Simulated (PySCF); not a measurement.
**C2H4 (SMILES C=C) at 6 levels**

We compute a comparison of 6 runs (UPBE0/STO-3G, r2SCAN/STO-3G, MP2/STO-3G, BCCD(T)/STO-3G, CCSDT(Q)/STO-3G, CCSDTQ/STO-3G) of C2H4. The job is set up through a Python script.

The results are computed with PySCF 2.14.0.

2 further runs of the same task are left out: 2 set aside as unsound or not needed.

**Experimental background.**

Ethylene is a planar molecule of D₂h symmetry, its two CH₂ groups joined by a σ and a π bond, and the spin–spin couplings map this framework. They were measured by ¹³C NMR on gaseous, doubly enriched ¹³C₂H₄ at room temperature and extrapolated to zero density. The one-bond couplings are ¹J(C,C) = 67.92 ± 0.02 Hz and ¹J(C,H) = 156.03 ± 0.02 Hz, and ²J(C,H) is −2.55 Hz [1]. Between protons the coupling is 2.53 Hz within a CH₂ group, 11.81 Hz cis and 19.18 Hz trans across the double bond, each ± 0.02 Hz [1]. The absolute shieldings of the isolated molecule, referenced to external liquid TMS, are 64.367 ± 0.003 ppm for ¹³C and 25.462 ± 0.002 ppm for ¹H [1].

The molecular symmetry divides the vibrations into infrared-active and infrared-inactive sets. Gas-phase fundamentals quoted from earlier work include the active modes ν₇ (CH₂ wag) at 949.3, ν₁₂ (CH₂ scissoring) at 1443.5, ν₁₁ (CH stretch) at 2988.7 and ν₉ (CH stretch) at 3105.5 cm⁻¹, and the inactive ν₈ at 943 and ν₃ (scissoring) at 1342 cm⁻¹ [4]. Anharmonicity is decisive for the CH stretches, whose harmonic wavenumbers lie higher by roughly 150 cm⁻¹.

Condensed surroundings move these bands unevenly. For ethylene held in a type I clathrate hydrate at 6 K, tentative assignments put ν₇ at 949.54, a component of ν₁₂ at 1434.79, ν₁₁ at 2974.33 and ν₉ at 3090.16 cm⁻¹ [4]. The wag is thus almost unmoved, while the CH stretches fall by 14–15 cm⁻¹. Bands tentatively given to ν₈ (937.25), ν₄ (1023.79), ν₆ (1222.66) and ν₃ (1338.13 cm⁻¹) also appear there [4], presumably because the water cage lowers the symmetry. Ethylene formed by adding hydrogen atoms to C₂H₂ ice at 10 K shows ν₇ at 956 and ν₁₂ at 1437 cm⁻¹ in reflection–absorption spectra [3]; the wag is here about 7 cm⁻¹ above its gas value.

Ethylene gas flowing in argon over activated carbon gave bands at 950, 1420, 2970 and 3129 cm⁻¹ [5]. The first agrees with ν₇. The others lie 19–24 cm⁻¹ from the nearest infrared-active gas-phase fundamentals listed here, possibly because they mark maxima of rotational envelopes, and are doubtful as band origins.

The π electrons give rise to the first strong absorption in the vacuum ultraviolet. At 1 mbar, ethylene gas shows a doublet with peaks at 172.8 and 174.1 nm [6], or 7.1–7.2 eV. The peaks stand on a continuum, and added argon shifts them to the red [6]. They fall where the π→3s Rydberg transition is known to begin, overlapping the broad π→π* band, so neither is a vertical π→π* energy.

Although it has no dipole moment, the neutral molecule binds a positron: resonant annihilation in low-pressure gas gives a binding energy of 20 ± 10 meV, the wide error bar reflecting additional uncertainties in the measurement [2].

Sources

[1] "Gas-Phase Studies of NMR Shielding and Indirect Spin–Spin Coupling in 13C-Enriched Ethane and Ethylene" (2024, doi:10.3390/molecules29184460)
[2] "Effect of chlorination on positron binding to hydrocarbons: experiment and theory" (2021, arXiv:2104.05338)
[3] "Formation of complex molecules in translucent clouds: Acetaldehyde, vinyl alcohol, ketene, and ethanol via nonenergetic processing of C2H2 ice" (2020, arXiv:2002.06971)
[4] "Infrared spectroscopy of clathrate hydrates for planetary science: the ethylene case" (2021, arXiv:2104.07107)
[5] "Ethylene Elimination Using Activated Carbons Obtained from Baru (Dipteryx alata vog.) Waste and Impregnated with Copper Oxide" (2024, doi:10.3390/molecules29122717)
[6] "Absorption spectroscopy of xenon and ethylene-noble gas mixtures at high pressure: Towards Bose-Einstein condensation of vacuum ultraviolet photons" (2016, arXiv:1608.00502)

The runs below aren't set against these values.

### Step 1. The structure to begin with

C2H4 has 6 atoms, charge 0, and is taken as a singlet. SMILES: `C=C`. The C1–H4 distance was set to 1.302 Å, away from the relaxed value.

Bond lengths: C1–C2 1.323 Å, C1–H3 1.085 Å, C2–H5 1.085 Å, C2–H6 1.085 Å. Angles: C1–C2–H5 121.7°, C1–C2–H6 121.7°, C2–C1–H3 121.7°, H5–C2–H6 116.7°. A long bond or contact: C1–H4 1.302 Å.

### Step 2. A single-point energy at UPBE0/STO-3G (run 1)

Contents of input.py:

```python
from pyscf import gto, dft

mol = gto.Mole()
mol.atom = '''
C     -0.063174    -1.084884     0.107246
C      0.267396     1.333738     0.647008
H      0.162498    -2.545265     1.527866
H     -0.675464    -1.831334    -2.155233
H      0.041423     2.794119    -0.773537
H      0.777660     1.955742     2.532331
'''
mol.unit = 'bohr'
mol.verbose = 3
mol.basis = 'sto-3g'
mol.max_memory = 1860
mol.build()

myscf = dft.UKS(mol, xc='pbe0')
myscf.conv_tol = 1e-10
myscf.grids.level = 5
myscf.kernel()
if not myscf.converged:
    myscf = myscf.newton().run(myscf.mo_coeff, myscf.mo_occ)
for _ in range(3):
    mo, _, stable, _ = myscf.stability(return_status=True)
    if stable:
        break
    myscf.kernel(myscf.make_rdm1(mo, myscf.mo_occ))

energy = myscf.e_tot
print('Final energy', energy)
```

The run is started by

```sh
OMP_NUM_THREADS=1 python input.py
```

Log:

```text
converged SCF energy = -77.5032518571932  <S^2> = 1.9324098e-11  2S+1 = 1
<class 'pyscf.dft.uks.UKS'> wavefunction is stable in the internal stability analysis
Final energy -77.50325185719323
```

Run time: 8.4 s. Hardware: 1 thread of Arm Neoverse V1, shared host; peak memory 0.38 GiB.

### Step 3. The energy at r2SCAN/STO-3G (run 2)

Contents of geometry.xyz:

```xyz
6

C     -0.033430    -0.574096     0.056752
C      0.141500     0.705784     0.342382
H      0.085990    -1.346896     0.808512
H     -0.357440    -0.969100    -1.140500
H      0.021920     1.478584    -0.409338
H      0.411520     1.034934     1.340052
```

Contents of calc.py:

```python
from pyscf import gto, dft

mol = gto.M(
    atom='geometry.xyz',
    verbose=4,
    charge=0,
    basis='sto-3g',
    spin=0,
    max_memory=1860,
)

myscf = dft.RKS(mol, xc='r2scan')
myscf.conv_tol = 1e-10
myscf.grids.level = 5
myscf.kernel()
if not myscf.converged:
    myscf = myscf.newton().run(myscf.mo_coeff, myscf.mo_occ)

e_tot = myscf.e_tot
print(f'total energy: {e_tot:.8f} hartree')
```

The run is started by

```sh
OMP_NUM_THREADS=1 python calc.py
```

Log:

```text
PySCF version 2.14.0

[INPUT] num. atoms = 6
[INPUT] num. electrons = 16
[INPUT] charge = 0
[INPUT] spin (= nelec alpha-beta = 2S) = 0
[INPUT] symmetry False subgroup None
[INPUT] Mole.unit = angstrom
[INPUT] Symbol           X                Y                Z      unit          X                Y                Z       unit  Magmom
[INPUT]  1 C     -0.033430000000  -0.574096000000   0.056752000000 AA   -0.063173544344  -1.084884209208   0.107245737021 Bohr   0.0
[INPUT]  2 C      0.141500000000   0.705784000000   0.342382000000 AA    0.267396246626   1.333738463100   0.647008209981 Bohr   0.0
[INPUT]  3 H      0.085990000000  -1.346896000000   0.808512000000 AA    0.162497549451  -2.545264558272   1.527866248424 Bohr   0.0
[INPUT]  4 H     -0.357440000000  -0.969100000000  -1.140500000000 AA   -0.675463705965  -1.831333587316  -2.155232645066 Bohr   0.0
[INPUT]  5 H      0.021920000000   1.478584000000  -0.409338000000 AA    0.041422796650   2.794118812164  -0.773536712377 Bohr   0.0
[INPUT]  6 H      0.411520000000   1.034934000000   1.340052000000 AA    0.777660094781   1.955741817001   2.532331272676 Bohr   0.0

nuclear repulsion = 32.8287981054488
number of shells = 10
number of NR pGTOs = 42
number of NR cGTOs = 14
basis = sto-3g
ecp = {}

******** <class 'pyscf.dft.rks.RKS'> ********
method = RKS
initial guess = minao
damping factor = 0
level_shift factor = 0
DIIS = <class 'pyscf.scf.diis.CDIIS'>
diis_start_cycle = 1
diis_space = 8
diis_damp = 0
SCF conv_tol = 1e-10
SCF conv_tol_grad = None
SCF max_cycles = 50
direct_scf = True
direct_scf_tol = 1e-13
XC library pyscf.dft.libxc version 7.0.0
    S. Lehtola, C. Steigemann, M. J.T. Oliveira, and M. A.L. Marques.,  SoftwareX 7, 1–5 (2018)
XC functionals = r2scan
    J. W. Furness, A. D. Kaplan, J. Ning, J. P. Perdew, and J. Sun.,  J. Phys. Chem. Lett. 11, 8208-8215 (2020)
    J. W. Furness, A. D. Kaplan, J. Ning, J. P. Perdew, and J. Sun.,  J. Phys. Chem. Lett. 11, 9248-9248 (2020)
    J. W. Furness, A. D. Kaplan, J. Ning, J. P. Perdew, and J. Sun.,  J. Phys. Chem. Lett. 11, 8208-8215 (2020)
    J. W. Furness, A. D. Kaplan, J. Ning, J. P. Perdew, and J. Sun.,  J. Phys. Chem. Lett. 11, 9248-9248 (2020)
radial grids:
    Treutler-Ahlrichs [JCP 102, 346 (1995); DOI:10.1063/1.469408] (M4) radial grids

becke partition: Becke, JCP 88, 2547 (1988); DOI:10.1063/1.454033
pruning grids: <function nwchem_prune>
grids dens level: 5
symmetrized grids: False
atomic radii adjust function: <function treutler_atomic_radii_adjust>
small_rho_cutoff = 0
Set gradient conv threshold to 1e-05
Initial guess from minao.
tot grids = 180120
init E= -77.4855446418562
  HOMO = -0.262557458445117  LUMO = 0.0216178588887642  gap/eV = 7.73280
cycle= 1 E= -77.5446204177606  delta_E= -0.0591  |g|= 0.124  |ddm|= 2.88
  HOMO = -0.159090827800937  LUMO = 0.12347944013194  gap/eV = 7.68913
cycle= 2 E= -77.5457372330104  delta_E= -0.00112  |g|= 0.11  |ddm|= 0.336
  HOMO = -0.186322266810332  LUMO = 0.0957639136158105  gap/eV = 7.67596
cycle= 3 E= -77.5496335346253  delta_E= -0.0039  |g|= 0.0394  |ddm|= 0.179
  HOMO = -0.187848232999564  LUMO = 0.0939944030898794  gap/eV = 7.66933
cycle= 4 E= -77.5501315018107  delta_E= -0.000498  |g|= 0.00385  |ddm|= 0.0501
  HOMO = -0.187680823765164  LUMO = 0.0942217310594143  gap/eV = 7.67096
cycle= 5 E= -77.5501364875147  delta_E= -4.99e-06  |g|= 0.000462  |ddm|= 0.0056
  HOMO = -0.187691922718957  LUMO = 0.0942089530461908  gap/eV = 7.67091
cycle= 6 E= -77.5501366130305  delta_E= -1.26e-07  |g|= 1.54e-05  |ddm|= 0.00105
  HOMO = -0.187692056996825  LUMO = 0.0942075063986946  gap/eV = 7.67088
cycle= 7 E= -77.5501366131176  delta_E= -8.71e-11  |g|= 2e-06  |ddm|= 2.24e-05
  HOMO = -0.187692111590149  LUMO = 0.0942074056372647  gap/eV = 7.67088
Extra cycle  E= -77.5501366131125  delta_E= 5.12e-12  |g|= 4.45e-06  |ddm|= 7.85e-06
converged SCF energy = -77.5501366131125
total energy: -77.55013661 hartree
```

It took 2.7 s on 1 thread of Arm Neoverse V1, shared host; peak memory 0.18 GiB.

Runs 3 to 4 aren't shown in full; the table further down has their settings and results.

### Step 4. The energy at CCSDT(Q)/STO-3G (run 5)

Contents of calc.py:

```python
from pyscf import gto, cc

molecule = gto.Mole()
molecule.atom = '''
C       -0.033430      -0.574096       0.056752
C        0.141500       0.705784       0.342382
H        0.085990      -1.346896       0.808512
H       -0.357440      -0.969100      -1.140500
H        0.021920       1.478584      -0.409338
H        0.411520       1.034934       1.340052
'''
molecule.verbose = 4
molecule.basis = 'sto-3g'
molecule.max_memory = 1860
molecule.spin = 0
molecule.charge = 0
molecule.build()

hf = molecule.RHF()
hf.conv_tol = 1e-10
hf.kernel()
if not hf.converged:
    hf = hf.newton().run(hf.mo_coeff, hf.mo_occ)

mycc = cc.CCSDT(hf, frozen=2)
mycc.kernel()
e_bracket, e_q = mycc.ccsdt_q()
e_tot = mycc.e_tot + e_q
print(f'total energy: {e_tot:.8f} hartree')
```

The run is started by

```sh
OMP_NUM_THREADS=1 python calc.py
```

Log:

```text
PySCF version 2.14.0

[... 56 lines left out ...]
converged SCF energy = -77.0429889408737
[... 16 lines left out ...]
WARN: A large `blksize` is being used, which may cause large memory consumption
[... 3 lines left out ...]
WARN: A large `blksize_oovv` is being used, which may cause large memory consumption
[... 3 lines left out ...]
WARN: A large `blksize_oooo` is being used, which may cause large memory consumption
[... 12 lines left out ...]
Init t2, MP2 energy = -77.170612127872  E_corr(MP2) -0.127623186999
[... 12 lines left out ...]
RCCSDT converged
[... 5 lines left out ...]
total energy: -77.21339084 hartree
```

Wall time 1.4 s (1 thread of Arm Neoverse V1, shared host); peak memory 0.12 GiB.

### Step 5. A single-point energy at CCSDTQ/STO-3G (run 6)

Contents of input.py:

```python
from pyscf import gto, scf, cc

mol = gto.M(
    atom=[
    ('C', (-0.033430, -0.574096, 0.056752)),
    ('C', (0.141500, 0.705784, 0.342382)),
    ('H', (0.085990, -1.346896, 0.808512)),
    ('H', (-0.357440, -0.969100, -1.140500)),
    ('H', (0.021920, 1.478584, -0.409338)),
    ('H', (0.411520, 1.034934, 1.340052)),
],
    max_memory=1860,
    basis='sto-3g',
    spin=0,
    verbose=3,
)

myscf = scf.RHF(mol)
myscf.conv_tol = 1e-10
myscf.kernel()
if not myscf.converged:
    myscf = myscf.newton().run(myscf.mo_coeff, myscf.mo_occ)

mycc = cc.CCSDTQ(myscf, frozen=2)
mycc.kernel()
e_tot = mycc.e_tot
print(f'total energy: {e_tot:.8f} hartree')
```

The run is started by

```sh
OMP_NUM_THREADS=1 python input.py
```

Log:

```text
converged SCF energy = -77.0429889408737
_make_eris_incore_RCCSDTQ

WARN: A large `blksize` is being used, which may cause large memory consumption
      for storing contraction intermediates. If memory is sufficient, consider using
      `pyscf.cc.rccsdtq_highm.RCCSDTQ` instead.

RCCSDTQ converged
E(RCCSDTQ) = -77.21340345014377   E_corr = -0.1704145092700398
E_corr(same-spin) = -0.010877878597735
E_corr(oppo-spin) = -0.159536630672305
total energy: -77.21340345 hartree
```

It took 21 s on 1 thread of Arm Neoverse V1, shared host; peak memory 0.14 GiB.

### Step 6. The series

| run | level | follow instability | integration grid | energy (Eh) | dipole moment (D) of the reference | HOMO energy (eV) | LUMO energy (eV) | wall time |
| --- | --- | --- | --- | --- | --- | --- | --- | --- |
| 1 | UPBE0/STO-3G | yes | 5 | -77.503252 | 0.04 | -6.12 | 3.70 | 8.4 s |
| 2 | r2SCAN/STO-3G | – | 5 | -77.550137 | 0.04 | -5.11 | 2.56 | 2.7 s |
| 3 | MP2/STO-3G | – | – | -77.170612 | 0.05 | -8.89 | 8.88 | 0.85 s |
| 4 | BCCD(T)/STO-3G | – | – | -77.212825 | – | – | – | 0.91 s |
| 5 | CCSDT(Q)/STO-3G | – | – | -77.213391 | 0.05 | -8.89 | 8.88 | 1.4 s |
| 6 | CCSDTQ/STO-3G | – | – | -77.213403 | 0.05 | -8.89 | 8.88 | 21 s |

### Step 7. Summary of results

```
                                          quantity         value
                               run 6: total energy  -77.21340 Eh
       run 6: dipole moment (Hartree–Fock density)        0.05 D
        run 6: HOMO energy (Hartree–Fock orbitals)      -8.89 eV
        run 6: LUMO energy (Hartree–Fock orbitals)       8.88 eV
      run 6: HOMO–LUMO gap (Hartree–Fock orbitals)      17.77 eV
run 6: correlation energy (2 core orbitals frozen)    -170.4 mEh
                              run 6: T1 diagnostic         0.002
```

**Reading.** Totals of different functionals can't be ranked against each other. In runs 1, 2, 3, 4, 5, 6 the basis is minimal, so the values are rough. All runs together took 35 s, the longest 21 s.
